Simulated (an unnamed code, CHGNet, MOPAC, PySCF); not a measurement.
## Diamond, equilibrium lattice constant a

Reference value: 3.553 Å (measured, static lattice: zero-point anharmonic expansion removed, our sources range from 3.543 to 3.555; as tabulated in Mejia-Rodriguez and Trickey (2018), arXiv:1807.09216).

```tsv
level (code)	value (Å)
PM6 semi-empirical Hartree-Fock (MOPAC)	3.594
CHGNet 0.3.0	3.573
LDA (unnamed code)	3.532
PBE (unnamed code)	3.572
r²SCAN (unnamed code)	[?]
PBE0 (unnamed code)	[?]
Hartree–Fock (unnamed code)	3.551
MP2 (PySCF)	[?]
CCSD (PySCF)	3.542 ± 0.02
```

Q: What belongs in the gaps?

A: 
- r²SCAN (unnamed code), value (Å): 3.560
- PBE0 (unnamed code), value (Å): 3.545
- MP2 (PySCF), value (Å): 3.537 ± 0.02

Errors against the reference: PM6 semi-empirical Hartree-Fock (MOPAC) +1.15 %, CHGNet 0.3.0 +0.56 %, LDA -0.59 %, PBE +0.53 %, r²SCAN +0.20 %, PBE0 -0.23 %, Hartree–Fock -0.06 %, MP2 -0.45 %, CCSD -0.31 %.

The ± of 0.02 Å on MP2 and CCSD is wider than the margin used here, so their places in the order are open. With those bars left aside, once the reference is moved by up to 0.28 % (a margin picked here for doubts on the reference and the settings) and values within 0.10 % count as equal, the nearest can be Hartree–Fock (-0.06 %), r²SCAN (+0.20 %), PBE0 (-0.23 %) or CCSD (-0.31 %). By the same margin the farthest can be PM6 semi-empirical Hartree-Fock (MOPAC) (+1.15 %) or LDA (-0.59 %). Within 2 %: PM6 semi-empirical Hartree-Fock (MOPAC), CHGNet 0.3.0, LDA, PBE, r²SCAN, PBE0, Hartree–Fock, MP2, CCSD.

A ± on a computed value is a rough bar: the spread of its extrapolation, a floor set from checks against published values, or a statistical error. PM6 semi-empirical Hartree-Fock (MOPAC): the method was fitted mainly to molecules. PM6 semi-empirical Hartree-Fock (MOPAC): the run uses a supercell at the zone centre in place of a k mesh. Cutoffs and k meshes differ between the levels. The unnamed code's density-functional and Hartree–Fock values are scalar-relativistic unless marked +SOC, with PAW data made under PBE.

Machine-learned potentials (CHGNet 0.3.0) are trained on DFT data: a solid inside that data is no test of them.

Differences are worked out from the printed values.
